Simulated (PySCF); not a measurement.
# SiS (SMILES [Si-]#[S+]) at SVWN5/cc-pVTZ

Aim: the vertical ionisation energy of SiS at SVWN5/cc-pVTZ, from 2 runs. 

The calculation is run with PySCF 2.14.0.

6 further runs of the same task are left out: 6 set aside as unsound or not needed.

**Experimental background.**

From NIST CCCBDB, for the gas: dipole moment 1.73 D.

The runs below are set against these values where they give the same quantity.

### 1 Starting point

SiS has 2 atoms, charge 0, and is taken as a singlet. As SMILES, `[Si-]#[S+]`. Geometry: the measured bond length.

Bond lengths: Si1–S2 1.929 Å.

### 2 The energy at SVWN5/cc-pVTZ

Contents of input.py:

```python
# silylene, thioxo-
from pyscf import gto, dft

mol = gto.Mole()
mol.atom = 'Si 0.000000 0.000000 0.000000; S 0.000000 0.000000 1.929321'
mol.verbose = 4
mol.charge = 0
mol.basis = 'cc-pvtz'
mol.max_memory = 1860
mol.build()

myscf = dft.RKS(mol)
myscf.xc = 'svwn'
myscf.conv_tol = 1e-10
myscf.grids.level = 5
myscf.kernel()
if not myscf.converged:
    myscf = myscf.newton().run(myscf.mo_coeff, myscf.mo_occ)

energy = myscf.e_tot
print('E = %.10f Eh' % energy)
```

Launch:

```console
$ OMP_NUM_THREADS=1 python input.py
```

Output:

```text
PySCF version 2.14.0

[INPUT] num. atoms = 2
[INPUT] num. electrons = 30
[INPUT] charge = 0
[INPUT] spin (= nelec alpha-beta = 2S) = 0
[INPUT] symmetry False subgroup None
[INPUT] Mole.unit = angstrom
[INPUT] Symbol           X                Y                Z      unit          X                Y                Z       unit  Magmom
[INPUT]  1 Si     0.000000000000   0.000000000000   0.000000000000 AA    0.000000000000   0.000000000000   0.000000000000 Bohr   0.0
[INPUT]  2 S      0.000000000000   0.000000000000   1.929321000000 AA    0.000000000000   0.000000000000   3.645888296372 Bohr   0.0

nuclear repulsion = 61.4390737705545
number of shells = 18
number of NR pGTOs = 118
number of NR cGTOs = 68
basis = cc-pvtz
ecp = {}

******** <class 'pyscf.dft.rks.RKS'> ********
method = RKS
initial guess = minao
damping factor = 0
level_shift factor = 0
DIIS = <class 'pyscf.scf.diis.CDIIS'>
diis_start_cycle = 1
diis_space = 8
diis_damp = 0
SCF conv_tol = 1e-10
SCF conv_tol_grad = None
SCF max_cycles = 50
direct_scf = True
direct_scf_tol = 1e-13
XC library pyscf.dft.libxc version 7.0.0
    S. Lehtola, C. Steigemann, M. J.T. Oliveira, and M. A.L. Marques.,  SoftwareX 7, 1–5 (2018)
XC functionals = svwn
    P. A. M. Dirac.,  Math. Proc. Cambridge Philos. Soc. 26, 376 (1930)
    F. Bloch.,  Z. Phys. 57, 545 (1929)
    S. H. Vosko, L. Wilk, and M. Nusair.,  Can. J. Phys. 58, 1200 (1980)
radial grids:
    Treutler-Ahlrichs [JCP 102, 346 (1995); DOI:10.1063/1.469408] (M4) radial grids

becke partition: Becke, JCP 88, 2547 (1988); DOI:10.1063/1.454033
pruning grids: <function nwchem_prune>
grids dens level: 5
symmetrized grids: False
atomic radii adjust function: <function treutler_atomic_radii_adjust>
small_rho_cutoff = 0
Set gradient conv threshold to 1e-05
Initial guess from minao.
tot grids = 86600
init E= -685.292975369575
  HOMO = -0.271069545751514  LUMO = -0.118122846000748  gap/eV = 4.16189
cycle= 1 E= -685.147212321689  delta_E= 0.146  |g|= 0.424  |ddm|= 1.36
  HOMO = -0.21583818337862  LUMO = -0.0909400191492239  gap/eV = 3.39865
cycle= 2 E= -684.059704001389  delta_E= 1.09  |g|= 1.66  |ddm|= 1.53
  HOMO = -0.243362308895491  LUMO = -0.106450879063706  gap/eV = 3.72555
cycle= 3 E= -685.205957475005  delta_E= -1.15  |g|= 0.115  |ddm|=  1.3
  HOMO = -0.261638637167696  LUMO = -0.122877290467089  gap/eV = 3.77589
cycle= 4 E= -685.207883041674  delta_E= -0.00193  |g|= 0.0984  |ddm|= 0.189
  HOMO = -0.258228255483364  LUMO = -0.119239261841303  gap/eV = 3.78208
cycle= 5 E= -685.211321419996  delta_E= -0.00344  |g|= 0.0186  |ddm|= 0.0636
  HOMO = -0.257772525769755  LUMO = -0.118898553071113  gap/eV = 3.77895
cycle= 6 E= -685.211474358407  delta_E= -0.000153  |g|= 0.00416  |ddm|= 0.016
  HOMO = -0.257644234795303  LUMO = -0.118701529288894  gap/eV = 3.78082
cycle= 7 E= -685.211481155979  delta_E= -6.8e-06  |g|= 0.00065  |ddm|= 0.00326
  HOMO = -0.25767575308753  LUMO = -0.118718851210706  gap/eV = 3.78121
cycle= 8 E= -685.211481299695  delta_E= -1.44e-07  |g|= 0.000161  |ddm|= 0.000374
  HOMO = -0.257667547747296  LUMO = -0.118711498363419  gap/eV = 3.78119
cycle= 9 E= -685.211481310182  delta_E= -1.05e-08  |g|= 1.77e-05  |ddm|= 0.00014
  HOMO = -0.25766802469332  LUMO = -0.118711308575642  gap/eV = 3.78120
cycle= 10 E= -685.2114813103  delta_E= -1.18e-10  |g|= 1.5e-06  |ddm|= 1.51e-05
  HOMO = -0.257668126425401  LUMO = -0.118711401796244  gap/eV = 3.78121
cycle= 11 E= -685.211481310301  delta_E= -2.27e-13  |g|= 1.91e-07  |ddm|= 1.27e-06
  HOMO = -0.25766812019608  LUMO = -0.118711416525347  gap/eV = 3.78120
Extra cycle  E= -685.211481310301  delta_E= 1.14e-13  |g|= 7.02e-07  |ddm|= 6.91e-07
converged SCF energy = -685.211481310301
E = -685.2114813103 Eh
```

Wall time 2.9 s (1 thread of Arm Neoverse V2, shared host); peak memory 0.21 GiB.

### 3 The doublet cation, same level

Contents of job.py:

```python
from pyscf import gto, dft

molecule = gto.Mole()
molecule.atom = 'Si 0.000000 0.000000 0.000000; S 0.000000 0.000000 1.929321'
molecule.basis = 'cc-pvtz'
molecule.verbose = 3
molecule.charge = 1
molecule.spin = 1
molecule.max_memory = 1860
molecule.build()

mf = dft.UKS(molecule, xc='svwn')
mf.grids.level = 5
mf.conv_tol = 1e-10
mf.kernel()
if not mf.converged:
    mf = mf.newton().run(mf.mo_coeff, mf.mo_occ)

energy = mf.e_tot
print('E(%s) = %.9f' % ('SVWN5', energy))
```

Launch:

```console
$ OMP_NUM_THREADS=1 python job.py
```

Output:

```text
converged SCF energy = -684.826696543498  <S^2> = 0.75310131  2S+1 = 2.0030989
E(SVWN5) = -684.826696543
```

Wall time 4.8 s (1 thread of Arm Neoverse V2, shared host); peak memory 0.21 GiB.

### 4 What came out

At SVWN5/cc-pVTZ:

```
                                          quantity          value
                         singlet SiS: total energy  -685.21148 Eh
                        singlet SiS: dipole moment         1.54 D
                          singlet SiS: HOMO energy       -7.01 eV
                          singlet SiS: LUMO energy       -3.23 eV
                        singlet SiS: HOMO–LUMO gap        3.78 eV
                      doublet cation: total energy  -684.82670 Eh
doublet cation: HOMO energy (highest over α and β)      -14.21 eV
 doublet cation: LUMO energy (lowest over α and β)      -13.95 eV
                              doublet cation: ⟨S²⟩          0.753
vertical ionisation energy (to the doublet cation)      10.471 eV
```

In words: Removing an electron at fixed nuclei costs 10.47 eV (1010 kJ/mol). −ε(HOMO) before ionisation, 7.01 eV, is 3.46 eV below this ionisation energy. At SVWN5/cc-pVTZ: Experiment gives 1.73 D for the dipole moment (NIST CCCBDB), so the computed value is 0.19 D (11 %) too low.
